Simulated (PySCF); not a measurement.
# PBE0/def2-SVP run of CH3NaS (SMILES C[S][Na])

Aim: the vertical ionisation energy of CH3NaS at PBE0/def2-SVP, from 2 runs. The job is set up through a Python script.

Program for the calculation: PySCF 2.14.0.

**1. The system as given**

CH3NaS: 6 atoms, total charge 0, spin state singlet. SMILES: `C[S][Na]`. Geometry: relaxed at PBE0-D4/def2-TZVP.

Bond lengths: C1–S2 1.822 Å, S2–Na3 2.478 Å, C1–H4 1.092 Å, C1–H5 1.092 Å, C1–H6 1.092 Å. Angles: C1–S2–Na3 107.5°, S2–C1–H4 108.5°, S2–C1–H5 112.2°, S2–C1–H6 112.2°, H4–C1–H5 107.6°, H4–C1–H6 107.6°, H5–C1–H6 108.6°.

**2. A single-point energy at PBE0/def2-SVP**

Contents of calc.py:

```python
from pyscf import gto, dft

mol = gto.Mole()
mol.atom = '''
C     -0.413100     0.331700    -0.391900
S     -0.168900    -1.222400     0.527100
Na     2.035300    -1.083000     1.651500
H     -1.385700     0.292700    -0.886900
H      0.344900     0.476700    -1.165000
H     -0.412500     1.204300     0.265200
'''
mol.verbose = 3
mol.max_memory = 1860
mol.basis = 'def2-svp'
mol.build()

mf = dft.RKS(mol, xc='pbe0')
mf.conv_tol = 1e-10
mf.grids.level = 2
mf.kernel()
if not mf.converged:
    mf = mf.newton().run(mf.mo_coeff, mf.mo_occ)

etot = mf.e_tot
print('E(%s) = %.9f' % ('PBE0', etot))
```

On the command line:

```
$ OMP_NUM_THREADS=1 python calc.py
```

Standard output:

```text
converged SCF energy = -599.909982821442
E(PBE0) = -599.909982821
```

Wall time 2.9 s (1 thread of Arm Neoverse V1, shared host); peak memory 0.24 GiB.

**3. The doublet cation, same level**

Contents of calc.py:

```python
from pyscf import gto, dft

molecule = gto.Mole()
molecule.atom = '''
C       -0.413100       0.331700      -0.391900
S       -0.168900      -1.222400       0.527100
Na       2.035300      -1.083000       1.651500
H       -1.385700       0.292700      -0.886900
H        0.344900       0.476700      -1.165000
H       -0.412500       1.204300       0.265200
'''
molecule.verbose = 4
molecule.max_memory = 1860
molecule.charge = 1
molecule.basis = 'def2-svp'
molecule.spin = 1
molecule.build()

mf = dft.UKS(molecule)
mf.xc = 'pbe0'
mf.conv_tol = 1e-10
mf.grids.level = 2
mf.kernel()
if not mf.converged:
    mf = mf.newton().run(mf.mo_coeff, mf.mo_occ)

etot = mf.e_tot
print('Final energy', etot)
```

On the command line:

```
$ OMP_NUM_THREADS=1 python calc.py
```

Standard output:

```text
PySCF version 2.14.0

[INPUT] num. atoms = 6
[INPUT] num. electrons = 35
[INPUT] charge = 1
[INPUT] spin (= nelec alpha-beta = 2S) = 1
[INPUT] symmetry False subgroup None
[INPUT] Mole.unit = angstrom
[INPUT] Symbol           X                Y                Z      unit          X                Y                Z       unit  Magmom
[INPUT]  1 C     -0.413100000000   0.331700000000  -0.391900000000 AA   -0.780645862058   0.626822155518  -0.740583668217 Bohr   0.0
[INPUT]  2 S     -0.168900000000  -1.222400000000   0.527100000000 AA   -0.319174742439  -2.310001214668   0.996074640258 Bohr   0.0
[INPUT]  3 Na     2.035300000000  -1.083000000000   1.651500000000 AA    3.846159581327  -2.046573392904   3.120882694719 Bohr   0.0
[INPUT]  4 H     -1.385700000000   0.292700000000  -0.886900000000 AA   -2.618593490810   0.553122836660  -1.675998099877 Bohr   0.0
[INPUT]  5 H      0.344900000000   0.476700000000  -1.165000000000 AA    0.651766540362   0.900832443580  -2.201530935118 Bohr   0.0
[INPUT]  6 H     -0.412500000000   1.204300000000   0.265200000000 AA   -0.779512026383   2.275797171814   0.501155368235 Bohr   0.0

nuclear repulsion = 100.027039325444
number of shells = 30
number of NR pGTOs = 114
number of NR cGTOs = 62
basis = def2-svp
ecp = {}

******** <class 'pyscf.dft.uks.UKS'> ********
method = UKS
initial guess = minao
damping factor = 0
level_shift factor = 0
DIIS = <class 'pyscf.scf.diis.CDIIS'>
diis_start_cycle = 1
diis_space = 8
diis_damp = 0
SCF conv_tol = 1e-10
SCF conv_tol_grad = None
SCF max_cycles = 50
direct_scf = True
direct_scf_tol = 1e-13
number electrons alpha = 18  beta = 17
XC library pyscf.dft.libxc version 7.0.0
    S. Lehtola, C. Steigemann, M. J.T. Oliveira, and M. A.L. Marques.,  SoftwareX 7, 1–5 (2018)
XC functionals = pbe0
radial grids:
    Treutler-Ahlrichs [JCP 102, 346 (1995); DOI:10.1063/1.469408] (M4) radial grids

becke partition: Becke, JCP 88, 2547 (1988); DOI:10.1063/1.454033
pruning grids: <function nwchem_prune>
grids dens level: 2
symmetrized grids: False
atomic radii adjust function: <function treutler_atomic_radii_adjust>
small_rho_cutoff = 0
Set gradient conv threshold to 1e-05
tot grids = 50384
init E= -599.8342712332
[... the frontier-level lines of each cycle are left out ...]

cycle= 1 E= -599.653724577241  delta_E= 0.181  |g|= 0.0912  |ddm|= 1.59
cycle= 2 E= -599.659631637093  delta_E= -0.00591  |g|= 0.0452  |ddm|= 0.219
cycle= 3 E= -599.660670566645  delta_E= -0.00104  |g|= 0.0212  |ddm|= 0.0585
cycle= 4 E= -599.660907772121  delta_E= -0.000237  |g|= 0.0076  |ddm|= 0.0274
cycle= 5 E= -599.660948309005  delta_E= -4.05e-05  |g|= 0.000988  |ddm|= 0.00966
cycle= 6 E= -599.660949524891  delta_E= -1.22e-06  |g|= 0.000288  |ddm|= 0.00216
cycle= 7 E= -599.660949603299  delta_E= -7.84e-08  |g|= 0.000111  |ddm|= 0.000577
cycle= 8 E= -599.660949615631  delta_E= -1.23e-08  |g|= 3.11e-05  |ddm|= 0.00023
cycle= 9 E= -599.660949616831  delta_E= -1.2e-09  |g|= 1.05e-05  |ddm|= 7.24e-05
cycle= 10 E= -599.660949617037  delta_E= -2.06e-10  |g|= 3.65e-06  |ddm|= 3.1e-05
cycle= 11 E= -599.660949617092  delta_E= -5.57e-11  |g|= 1.8e-06  |ddm|= 1.89e-05
Extra cycle  E= -599.660949617114  delta_E= -2.18e-11  |g|= 1.48e-06  |ddm|= 1.11e-05
converged SCF energy = -599.660949617114  <S^2> = 0.75353133  2S+1 = 2.0035282
Final energy -599.6609496171142
```

It took 4.8 s on 1 thread of Arm Neoverse V1, shared host; peak memory 0.25 GiB.

**4. Outcome**

Level: PBE0/def2-SVP.

```
                                          quantity          value
                      singlet CH3NaS: total energy  -599.90998 Eh
                     singlet CH3NaS: dipole moment         7.54 D
                       singlet CH3NaS: HOMO energy       -4.53 eV
                       singlet CH3NaS: LUMO energy       -1.55 eV
                     singlet CH3NaS: HOMO–LUMO gap        2.99 eV
                      doublet cation: total energy  -599.66095 Eh
doublet cation: HOMO energy (highest over α and β)      -12.14 eV
 doublet cation: LUMO energy (lowest over α and β)       -9.08 eV
                              doublet cation: ⟨S²⟩          0.754
vertical ionisation energy (to the doublet cation)       6.777 eV
```

In words: Removing an electron at fixed nuclei costs 6.78 eV (654 kJ/mol). The negative HOMO energy of the first species, 4.53 eV, lies 2.24 eV below that difference. Mulliken charges (singlet CH3NaS) run from -0.53 on S2 to +0.52 on Na3; they depend strongly on the basis.
